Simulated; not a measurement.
# SO2 with PH3: superposition error and deformation, part 2 of 3

Gaussian basis. Earlier steps stand in the parts before.

### Step 13. CCSD(T)/def2-TZVPPD

The inputs:

a/in.yaml

```yaml
crystal:
  periodic: [false, false, false]
  atoms:
    - {symbol: O, position_ang: [0.987552, -0.918990, -2.214695]}
    - {symbol: S, position_ang: [-0.408209, -0.650898, -2.027532]}
    - {symbol: O, position_ang: [-0.892537, 0.661239, -2.341913]}
basis:
  gaussian: {orbitals: "def2-TZVPPD.json"}
correlation: {method: ccsd_t}
```

b/in.yaml

```yaml
crystal:
  periodic: [false, false, false]
  atoms:
    - {symbol: P, position_ang: [-0.094804, -0.017081, 1.172029]}
    - {symbol: H, position_ang: [-0.998495, 0.621474, 2.056931]}
    - {symbol: H, position_ang: [0.836220, 1.050415, 1.166383]}
    - {symbol: H, position_ang: [0.570273, -0.746059, 2.188696]}
basis:
  gaussian: {orbitals: "def2-TZVPPD.json"}
correlation: {method: ccsd_t}
```

Each run has its own folder and the same command.

The run is started by

```console
dft run in.yaml --threads 4 --pin off --events-out ev --progress --plain --max-ram 9574MiB
```

a printed, shortened:

```text
Functional definition: HF
  name "HF"
  cite "Fock, Z. Phys. 61, 126 (1930) doi:10.1007/BF01340294"
  parent pbe
[...]
803 factors; integrals over basis functions are off by at most 1.3e-3 eV
[...]
mean field -14892.93401955 eV, -547.3052304252 hartree, gradient 3.8e-6 eV, S^2 0.000000; 0 other end points of the search recorded, 0 dependent functions left out
7 core orbitals not correlated: weight in the atoms' cores, before any rotation towards them, 1.000 or more for the frozen orbitals, at most 0.000 for the correlated occupied ones
reference -14892.93401955 eV, -547.3052304252 hartree; 9, 9 occupied and 115, 115 virtual orbitals, 803 factors
second order -17.93739124 eV of doubles, -0.00000000 eV of singles
cycle   1  -16.97981012 eV  change    9.6e-1 eV  update   1.4e-1
[...]
cycle  10  -17.75002021 eV  change    1.8e-5 eV  update   1.2e-5
perturbative correction -0.93046768 eV, -0.0341940567 hartree
Total energy: -14911.61450744 eV, -547.9917256932 hartree
```

b printed, shortened:

```text
[... 4 set-up lines as earlier in the session ...]
[...]
541 factors; integrals over basis functions are off by at most 8.5e-4 eV
[...]
mean field -9319.47415702 eV, -342.4843583039 hartree, gradient 1.7e-6 eV, S^2 0.000000; 0 other end points of the search recorded, 0 dependent functions left out
5 core orbitals not correlated: weight in the atoms' cores, before any rotation towards them, 1.000 or more for the frozen orbitals, at most 0.000 for the correlated occupied ones
reference -9319.47415702 eV, -342.4843583039 hartree; 4, 4 occupied and 90, 90 virtual orbitals, 541 factors
second order -4.64910038 eV of doubles, -0.00000000 eV of singles
cycle   1  -5.20810124 eV  change   -5.6e-1 eV  update   5.8e-2
[...]
cycle   9  -5.42431950 eV  change    2.3e-6 eV  update   3.7e-6
perturbative correction -0.18624309 eV, -0.0068443074 hartree
Total energy: -9325.08471960 eV, -342.6905426760 hartree
```

They took 2.8 s (a), 0.75 s (b) on 4 threads of Intel Xeon Platinum 8259CL at 2.50GHz, shared host; peak memory 0.52 GiB.

### Step 14. Relaxing SO2 alone

File relax-a/in.yaml:

```yaml
crystal:
  periodic: [false, false, false]
  atoms:
    - {symbol: O, position_ang: [0.987552, -0.918990, -2.214695]}
    - {symbol: S, position_ang: [-0.408209, -0.650898, -2.027532]}
    - {symbol: O, position_ang: [-0.892537, 0.661239, -2.341913]}
basis:
  gaussian: {orbitals: def2-TZVP}
hamiltonian: {xc: pbe0, dispersion: d4}
relax: {f_tol: 0.005, max_steps: 200}
```

The run is started by

```console
dft run in.yaml --threads 4 --pin off --events-out ev --progress --plain --max-ram 9574MiB
```

Standard output, shortened:

```text
[... 5 set-up lines as earlier in the session ...]
[...]
573 factors; their error is unknown
[...]
mean field -14923.02361806 eV, -548.4110027749 hartree, gradient 7.4e-6 eV, S^2 0.000000; 0 other end points of the search recorded, 0 dependent functions left out
[...]
reference -14923.02486642 eV, -548.4110486515 hartree; 16, 16 occupied and 83, 83 virtual orbitals, 573 factors
Total energy: -14923.06066732 eV, -548.4123643102 hartree
Atom 0 at     0.987819    -0.923051    -2.213483 Å, force    -0.000112     0.000021     0.000015 eV/Å
Atom 1 at    -0.404349    -0.646464    -2.029660 Å, force     0.000129    -0.000061    -0.000006 eV/Å
Atom 2 at    -0.896664     0.660866    -2.340997 Å, force    -0.000017     0.000041    -0.000009 eV/Å
Dipole moment:    -0.217769    -0.249442     0.119830 e Å
```

Run time: 3 s. Hardware: 4 threads of Intel Xeon Platinum 8259CL at 2.50GHz, shared host.

Along the way:

| step | energy from step 1 (eV) | largest force component (eV/Å) |
| --- | --- | --- |
| 1 | 0.0000 | 0.2177 |
| 2 | -0.0006 | 0.1462 |
| 3 | -0.0011 | 0.0786 |
| 4 | -0.0012 | 0.0119 |
| 5 | -0.0012 | 0.0001 |

Close pairs (by a distance rule), those that changed most:

| bond | before (Å) | after (Å) | change (Å) |
| --- | --- | --- | --- |
| S2–O3 | 1.434 | 1.431 | -0.002 |
| O1–S2 | 1.434 | 1.431 | -0.002 |

### Step 15. Relaxing PH3 alone

File relax-b/in.yaml:

```yaml
crystal:
  periodic: [false, false, false]
  atoms:
    - {symbol: P, position_ang: [-0.094804, -0.017081, 1.172029]}
    - {symbol: H, position_ang: [-0.998495, 0.621474, 2.056931]}
    - {symbol: H, position_ang: [0.836220, 1.050415, 1.166383]}
    - {symbol: H, position_ang: [0.570273, -0.746059, 2.188696]}
basis:
  gaussian: {orbitals: def2-TZVP}
hamiltonian: {xc: pbe0, dispersion: d4}
relax: {f_tol: 0.005, max_steps: 200}
```

The run is started by

```console
dft run in.yaml --threads 4 --pin off --events-out ev --progress --plain --max-ram 9574MiB
```

Standard output, shortened:

```text
[... 5 set-up lines as earlier in the session ...]
[...]
414 factors; their error is unknown
[...]
mean field -9333.93709258 eV, -343.0158613825 hartree, gradient 5.0e-5 eV, S^2 0.000000; 0 other end points of the search recorded, 0 dependent functions left out
[...]
Total energy: -9333.96568112 eV, -343.0169119921 hartree
Atom 0 at    -0.100920    -0.025719     1.155015 Å, force    -0.001765    -0.002371    -0.004111 eV/Å
Atom 1 at    -0.983514     0.620433     2.059925 Å, force    -0.001860     0.001284     0.001916 eV/Å
Atom 2 at     0.830635     1.045223     1.178928 Å, force     0.002274     0.002602    -0.000019 eV/Å
Atom 3 at     0.566992    -0.731189     2.190171 Å, force     0.001352    -0.001515     0.002214 eV/Å
Dipole moment:     0.044834     0.063266     0.122823 e Å
```

Wall time 0.9 s (4 threads of Intel Xeon Platinum 8259CL at 2.50GHz, shared host).

The steps of the relaxation:

| step | energy from step 1 (eV) | largest force component (eV/Å) |
| --- | --- | --- |
| 1 | 0.0000 | 0.2675 |
| 2 | -0.0045 | 0.0359 |
| 3 | -0.0047 | 0.0041 |

Close pairs (by a distance rule), those that changed most:

| bond | before (Å) | after (Å) | change (Å) |
| --- | --- | --- | --- |
| P1–H3 | 1.416 | 1.420 | +0.003 |
| P1–H4 | 1.417 | 1.420 | +0.003 |
| P1–H2 | 1.417 | 1.420 | +0.003 |

### Step 16. PBE-D4/def2-TZVPPD

File free-a/in.yaml:

```yaml
crystal:
  periodic: [false, false, false]
  atoms:
    - {symbol: O, position_ang: [0.987819, -0.923051, -2.213483]}
    - {symbol: S, position_ang: [-0.404349, -0.646464, -2.029660]}
    - {symbol: O, position_ang: [-0.896664, 0.660866, -2.340997]}
basis:
  gaussian: {orbitals: "def2-TZVPPD.json"}
hamiltonian: {xc: pbe, dispersion: d4}
```

File free-b/in.yaml:

```yaml
crystal:
  periodic: [false, false, false]
  atoms:
    - {symbol: P, position_ang: [-0.100920, -0.025719, 1.155015]}
    - {symbol: H, position_ang: [-0.983514, 0.620433, 2.059925]}
    - {symbol: H, position_ang: [0.830635, 1.045223, 1.178928]}
    - {symbol: H, position_ang: [0.566992, -0.731189, 2.190171]}
basis:
  gaussian: {orbitals: "def2-TZVPPD.json"}
hamiltonian: {xc: pbe, dispersion: d4}
```

One command serves all of them, each in its own folder.

The run is started by

```console
dft run in.yaml --threads 4 --pin off --events-out ev --progress --plain --max-ram 9574MiB
```

free-a printed, shortened:

```text
[... 4 set-up lines as earlier in the session ...]
[...]
686 factors; their error is unknown
[...]
mean field -14922.84657433 eV, -548.4044965380 hartree, gradient 3.2e-5 eV, S^2 0.000000; 0 other end points of the search recorded, 0 dependent functions left out
reference -14922.84661965 eV, -548.4044982034 hartree; 16, 16 occupied and 115, 115 virtual orbitals, 686 factors
Total energy: -14922.89036750 eV, -548.4061059073 hartree
```

Output in free-b, shortened:

```text
[... 4 set-up lines as earlier in the session ...]
[...]
493 factors; their error is unknown
[...]
mean field -9333.07397265 eV, -342.9841423103 hartree, gradient 2.0e-5 eV, S^2 0.000000; 0 other end points of the search recorded, 0 dependent functions left out
reference -9333.07400339 eV, -342.9841434397 hartree; 9, 9 occupied and 90, 90 virtual orbitals, 493 factors
Total energy: -9333.10341926 eV, -342.9852244531 hartree
```

Wall times: 0.55 s (free-a), 0.3 s (free-b) on 4 threads of Intel Xeon Platinum 8259CL at 2.50GHz, shared host.

### Step 17. r2SCAN-D4/def2-TZVPPD

Each input of step 16 (free-a, free-b) changes in the same lines:

```diff
-hamiltonian: {xc: pbe, dispersion: d4}
+hamiltonian: {xc: r2scan, dispersion: d4}
```

Each run has its own folder and the same command.

The run is started by

```console
dft run in.yaml --threads 4 --pin off --events-out ev --progress --plain --max-ram 9574MiB
```

Log of free-a, shortened:

```text
[... 5 set-up lines as earlier in the session ...]
[...]
686 factors; their error is unknown
[...]
mean field -14928.65462013 eV, -548.6179382843 hartree, gradient 1.1e-5 eV, S^2 0.000000; 0 other end points of the search recorded, 0 dependent functions left out
reference -14928.65463620 eV, -548.6179388749 hartree; 16, 16 occupied and 115, 115 virtual orbitals, 686 factors
Total energy: -14928.66410202 eV, -548.6182867374 hartree
```

free-b printed, shortened:

```text
[... 5 set-up lines as earlier in the session ...]
[...]
493 factors; their error is unknown
[...]
mean field -9336.79394885 eV, -343.1208489138 hartree, gradient 6.6e-6 eV, S^2 0.000000; 0 other end points of the search recorded, 0 dependent functions left out
reference -9336.79395717 eV, -343.1208492197 hartree; 9, 9 occupied and 90, 90 virtual orbitals, 493 factors
Total energy: -9336.80053007 eV, -343.1210907693 hartree
```

Wall times: 1 s (free-a), 0.65 s (free-b) on 4 threads of Intel Xeon Platinum 8259CL at 2.50GHz, shared host.

### Step 18. PBE0-D4/def2-TZVPPD

Each input of step 17 (free-a, free-b) changes in the same lines:

```diff
-hamiltonian: {xc: r2scan, dispersion: d4}
+hamiltonian: {xc: pbe0, dispersion: d4}
+output: {orbitals: {seedname: orbitals}}
```

Each run has its own folder and the same command.

The run is started by

```console
dft run in.yaml --threads 4 --pin off --events-out ev --progress --plain --max-ram 9574MiB
```

Output in free-a, shortened:

```text
[... 5 set-up lines as earlier in the session ...]
[...]
724 factors; their error is unknown
[...]
mean field -14923.11679148 eV, -548.4144268350 hartree, gradient 4.5e-5 eV, S^2 0.000000; 0 other end points of the search recorded, 0 dependent functions left out
reference -14923.11682557 eV, -548.4144280877 hartree; 16, 16 occupied and 115, 115 virtual orbitals, 724 factors
Total energy: -14923.15262646 eV, -548.4157437464 hartree
```

Log of free-b, shortened:

```text
[... 5 set-up lines as earlier in the session ...]
[...]
517 factors; their error is unknown
[...]
mean field -9333.97140606 eV, -343.0171223797 hartree, gradient 1.3e-5 eV, S^2 0.000000; 0 other end points of the search recorded, 0 dependent functions left out
reference -9333.97142907 eV, -343.0171232253 hartree; 9, 9 occupied and 90, 90 virtual orbitals, 517 factors
Total energy: -9333.99529127 eV, -343.0180001451 hartree
```

They took 0.7 s (free-a), 0.35 s (free-b) on 4 threads of Intel Xeon Platinum 8259CL at 2.50GHz, shared host.

### Step 19. B3LYP-D4/def2-TZVPPD

Each input of step 18 (free-a, free-b) changes in the same lines:

```diff
-hamiltonian: {xc: pbe0, dispersion: d4}
-output: {orbitals: {seedname: orbitals}}
+hamiltonian: {xc: {name: B3LYP}, dispersion: d4}
```

The same command starts each run, in its folder.

The run is started by

```console
dft run in.yaml --threads 4 --pin off --events-out ev --progress --plain --max-ram 9574MiB
```

free-a printed, shortened:

```text
[... 6 set-up lines as earlier in the session ...]
[...]
712 factors; their error is unknown
[...]
mean field -14931.59128801 eV, -548.7258588382 hartree, gradient 3.2e-5 eV, S^2 0.000000; 0 other end points of the search recorded, 0 dependent functions left out
reference -14931.59151014 eV, -548.7258670015 hartree; 16, 16 occupied and 115, 115 virtual orbitals, 712 factors
Total energy: -14931.66333469 eV, -548.7285065048 hartree
```

free-b printed, shortened:

```text
[... 6 set-up lines as earlier in the session ...]
[...]
512 factors; their error is unknown
[...]
mean field -9338.34272074 eV, -343.1777652312 hartree, gradient 1.3e-5 eV, S^2 0.000000; 0 other end points of the search recorded, 0 dependent functions left out
reference -9338.34291718 eV, -343.1777724503 hartree; 9, 9 occupied and 90, 90 virtual orbitals, 512 factors
Total energy: -9338.39068999 eV, -343.1795280687 hartree
```

Wall times: 0.8 s (free-a), 0.45 s (free-b) on 4 threads of Intel Xeon Platinum 8259CL at 2.50GHz, shared host.

### Step 20. wB97X-V/def2-TZVPPD

Each input of step 19 (free-a, free-b) changes in the same lines:

```diff
-hamiltonian: {xc: {name: B3LYP}, dispersion: d4}
+hamiltonian: {xc: {name: wB97X-V}}
```

One command serves all of them, each in its own folder.

The run is started by

```console
dft run in.yaml --threads 4 --pin off --events-out ev --progress --plain --max-ram 9574MiB
```

Log of free-a, shortened:

```text
[... 5 set-up lines as earlier in the session ...]
[...]
      + integral(e_c_pw_opposite_spin*poly(b97_u_opposite, cos0, cos1)) + vv10(b, c)
707 factors; their error is unknown
163 factors; integrals over basis functions are off by at most 3.8e-5 eV
[...]
mean field -14928.02397848 eV, -548.5947626310 hartree, gradient 1.9e-5 eV, S^2 0.000000; 0 other end points of the search recorded, 0 dependent functions left out
reference -14928.02397626 eV, -548.5947625496 hartree; 16, 16 occupied and 115, 115 virtual orbitals, 707 factors
Total energy: -14928.02397626 eV, -548.5947625496 hartree
```

Log of free-b, shortened:

```text
[... 5 set-up lines as earlier in the session ...]
[...]
      + integral(e_c_pw_opposite_spin*poly(b97_u_opposite, cos0, cos1)) + vv10(b, c)
502 factors; their error is unknown
148 factors; integrals over basis functions are off by at most 2.3e-5 eV
[...]
mean field -9336.12231065 eV, -343.0961666655 hartree, gradient 7.3e-6 eV, S^2 0.000000; 0 other end points of the search recorded, 0 dependent functions left out
reference -9336.12230924 eV, -343.0961666137 hartree; 9, 9 occupied and 90, 90 virtual orbitals, 502 factors
Total energy: -9336.12230924 eV, -343.0961666137 hartree
```

They took 1.6 s (free-a), 1 s (free-b) on 4 threads of Intel Xeon Platinum 8259CL at 2.50GHz, shared host.

### Step 21. wB97M-V/def2-TZVPPD

The same edit goes into each in.yaml of step 20 (free-a, free-b):

```diff
-hamiltonian: {xc: {name: wB97X-V}}
+hamiltonian: {xc: {name: wB97M-V}}
```

The same command starts each run, in its folder.

The run is started by

```console
dft run in.yaml --threads 4 --pin off --events-out ev --progress --plain --max-ram 9574MiB
```

free-a printed, shortened:

```text
[... 5 set-up lines as earlier in the session ...]
  # Of w^i u^j: cxij and so on, Table III.
[...]
  gx(w, u) = 1 - cx + cx01*u + cx10*w
[...]
      + integral(e_c_pw_mod_opposite_spin*gos(b97_w_opposite, b97_u_opposite)) + vv10(b, c)
686 factors; their error is unknown
163 factors; integrals over basis functions are off by at most 3.8e-5 eV
[...]
mean field -14929.75278197 eV, -548.6582949874 hartree, gradient 2.7e-5 eV, S^2 0.000000; 0 other end points of the search recorded, 0 dependent functions left out
reference -14929.75283839 eV, -548.6582970607 hartree; 16, 16 occupied and 115, 115 virtual orbitals, 686 factors
Total energy: -14929.75283839 eV, -548.6582970607 hartree
```

Log of free-b, shortened:

```text
[... 5 set-up lines as earlier in the session ...]
  # Of w^i u^j: cxij and so on, Table III.
[...]
  gx(w, u) = 1 - cx + cx01*u + cx10*w
[...]
      + integral(e_c_pw_mod_opposite_spin*gos(b97_w_opposite, b97_u_opposite)) + vv10(b, c)
502 factors; their error is unknown
148 factors; integrals over basis functions are off by at most 2.3e-5 eV
[...]
mean field -9336.66155911 eV, -343.1159836806 hartree, gradient 4.2e-5 eV, S^2 0.000000; 0 other end points of the search recorded, 0 dependent functions left out
reference -9336.66159353 eV, -343.1159849458 hartree; 9, 9 occupied and 90, 90 virtual orbitals, 502 factors
Total energy: -9336.66159353 eV, -343.1159849458 hartree
```

Times: 1.8 s (free-a), 0.95 s (free-b) on 4 threads of Intel Xeon Platinum 8259CL at 2.50GHz, shared host.

### Step 22. B2PLYP/def2-TZVPPD

Each input of step 21 (free-a, free-b) changes in the same lines:

```diff
-hamiltonian: {xc: {name: wB97M-V}}
+hamiltonian: {xc: {name: B2PLYP}}
```

The same command starts each run, in its folder.

The run is started by

```console
dft run in.yaml --threads 4 --pin off --events-out ev --progress --plain --max-ram 9574MiB
```

Output in free-a, shortened:

```text
[... 5 set-up lines as earlier in the session ...]
[...]
803 factors; integrals over basis functions are off by at most 6.7e-4 eV
[...]
mean field -14919.45709561 eV, -548.2799354926 hartree, gradient 2.0e-6 eV, S^2 0.000000; 0 other end points of the search recorded, 0 dependent functions left out
7 core orbitals not correlated: weight in the atoms' cores, before any rotation towards them, 1.000 or more for the frozen orbitals, at most 0.000 for the correlated occupied ones
reference -14919.45723465 eV, -548.2799406021 hartree; 9, 9 occupied and 115, 115 virtual orbitals, 803 factors
second order -22.30425349 eV of doubles, -0.00000000 eV of singles
Total energy: -14925.47938309 eV, -548.5012504753 hartree
```

Log of free-b, shortened:

```text
[... 5 set-up lines as earlier in the session ...]
[...]
541 factors; integrals over basis functions are off by at most 8.6e-4 eV
[...]
mean field -9332.56978290 eV, -342.9656136785 hartree, gradient 1.5e-6 eV, S^2 0.000000; 0 other end points of the search recorded, 0 dependent functions left out
5 core orbitals not correlated: weight in the atoms' cores, before any rotation towards them, 1.000 or more for the frozen orbitals, at most 0.000 for the correlated occupied ones
reference -9332.56990721 eV, -342.9656182468 hartree; 4, 4 occupied and 90, 90 virtual orbitals, 541 factors
second order -5.75284126 eV of doubles, -0.00000000 eV of singles
Total energy: -9334.12317435 eV, -343.0226997613 hartree
```

They took 1.3 s (free-a), 0.6 s (free-b) on 4 threads of Intel Xeon Platinum 8259CL at 2.50GHz, shared host.

### Step 23. BLYP-D4/def2-TZVPPD

The same edit goes into each in.yaml of step 22 (free-a, free-b):

```diff
-hamiltonian: {xc: {name: B2PLYP}}
+hamiltonian: {xc: {name: BLYP}, dispersion: d4}
```

Each run has its own folder and the same command.

The run is started by

```console
dft run in.yaml --threads 4 --pin off --events-out ev --progress --plain --max-ram 9574MiB
```

Log of free-a, shortened:

```text
[... 4 set-up lines as earlier in the session ...]
[...]
686 factors; their error is unknown
[...]
mean field -14931.18018521 eV, -548.7107510892 hartree, gradient 8.1e-6 eV, S^2 0.000000; 0 other end points of the search recorded, 0 dependent functions left out
reference -14931.18047892 eV, -548.7107618828 hartree; 16, 16 occupied and 115, 115 virtual orbitals, 686 factors
Total energy: -14931.28229830 eV, -548.7145036761 hartree
```

Output in free-b, shortened:

```text
[... 4 set-up lines as earlier in the session ...]
[...]
493 factors; their error is unknown
[...]
mean field -9337.42846588 eV, -343.1441669848 hartree, gradient 1.8e-5 eV, S^2 0.000000; 0 other end points of the search recorded, 0 dependent functions left out
reference -9337.42872484 eV, -343.1441765013 hartree; 9, 9 occupied and 90, 90 virtual orbitals, 493 factors
Total energy: -9337.49827760 eV, -343.1467325181 hartree
```

They took 0.65 s (free-a), 0.35 s (free-b) on 4 threads of Intel Xeon Platinum 8259CL at 2.50GHz, shared host.

### Step 24. revPBE-D4/def2-TZVPPD

The same edit goes into each in.yaml of step 23 (free-a, free-b):

```diff
-hamiltonian: {xc: {name: BLYP}, dispersion: d4}
+hamiltonian: {xc: {name: revPBE}, dispersion: d4}
```

The same command starts each run, in its folder.

The run is started by

```console
dft run in.yaml --threads 4 --pin off --events-out ev --progress --plain --max-ram 9574MiB
```

Log of free-a, shortened:

```text
[... 4 set-up lines as earlier in the session ...]
[...]
686 factors; their error is unknown
[...]
mean field -14928.28128402 eV, -548.6042184352 hartree, gradient 3.0e-5 eV, S^2 0.000000; 0 other end points of the search recorded, 0 dependent functions left out
reference -14928.28134009 eV, -548.6042204960 hartree; 16, 16 occupied and 115, 115 virtual orbitals, 686 factors
Total energy: -14928.43462625 eV, -548.6098536582 hartree
```

Output in free-b, shortened:

```text
[... 4 set-up lines as earlier in the session ...]
[...]
493 factors; their error is unknown
[...]
mean field -9335.90637135 eV, -343.0882310427 hartree, gradient 5.8e-5 eV, S^2 0.000000; 0 other end points of the search recorded, 0 dependent functions left out
reference -9335.90640950 eV, -343.0882324445 hartree; 9, 9 occupied and 90, 90 virtual orbitals, 493 factors
Total energy: -9336.02255729 eV, -343.0925007972 hartree
```

They took 0.6 s (free-a), 0.3 s (free-b) on 4 threads of Intel Xeon Platinum 8259CL at 2.50GHz, shared host.

(Part 2 of 3 ends here.)
